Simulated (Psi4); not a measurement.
**HF/def2-SVP run of CHCl2F (dichlorofluoromethane)**

Aim: the energy of CHCl2F (dichlorofluoromethane). 

The calculation is run with Psi4 1.11.

1 further run of the same task is left out (set aside as unsound or not needed).

### 1 Starting point

The species is CHCl2F (5 atoms), meant as a singlet with charge 0. SMILES: `FC(Cl)Cl`. Geometry: relaxed at PBE0-D4/def2-TZVP.

Bond lengths: F1–C2 1.340 Å, C2–Cl3 1.759 Å, C2–Cl4 1.759 Å, C2–H5 1.088 Å. Angles: F1–C2–Cl3 109.4°, F1–C2–Cl4 109.4°, Cl3–C2–Cl4 111.6°, F1–C2–H5 109.7°, Cl3–C2–H5 108.4°, Cl4–C2–H5 108.4°.

### 2 A single-point energy at HF/def2-SVP

chcl2f.py reads:

```python
import psi4

psi4.set_memory('1600 MB')
psi4.set_num_threads(1)
psi4.set_output_file('run.log', False)

m = psi4.geometry("""
0 1
F
C 1 1.340442
Cl 2 1.759121 1 109.44472
Cl 2 1.759127 1 109.44475 3 122.53864
H 2 1.087692 1 109.65805 3 -118.72859
units angstrom
symmetry c1
""")

options = {'basis': 'def2-SVP', 'reference': 'rhf', 'puream': True, 'e_convergence': 1e-09, 'd_convergence': 1e-08, 'scf_type': 'pk'}
psi4.set_options(options)

E, wfn = psi4.energy('hf', return_wfn=True)
psi4.oeprop(wfn, 'WIBERG_LOWDIN_INDICES', 'DIPOLE', 'MULLIKEN_CHARGES', title='HF')
print(f'total energy {E:.8f} hartree = {E * 27.211386:.5f} eV')
```

Command:

```bash
$ python chcl2f.py
```

Q: Predict the results. Wanted: total energy; dipole moment; HOMO energy; LUMO energy; HOMO–LUMO gap.

Answer, from the run:

At HF/def2-SVP:

| quantity | value |
| --- | --- |
| total energy | -1056.46308 Eh |
| dipole moment | 1.56 D |
| HOMO energy | -12.45 eV |
| LUMO energy | 4.48 eV |
| HOMO–LUMO gap | 16.93 eV |

Experiment gives 1.29 D for the dipole moment (NIST CCCBDB), so the computed value is 0.27 D (21 %) too high.

**Sources of the measured values.**

From NIST CCCBDB, for the gas: dipole moment 1.29 D.

The Psi4 run behind this (5 atoms in its input) took 2.5 s on one thread of Intel Xeon 6975P-C (Granite Rapids). The host was shared with other jobs.
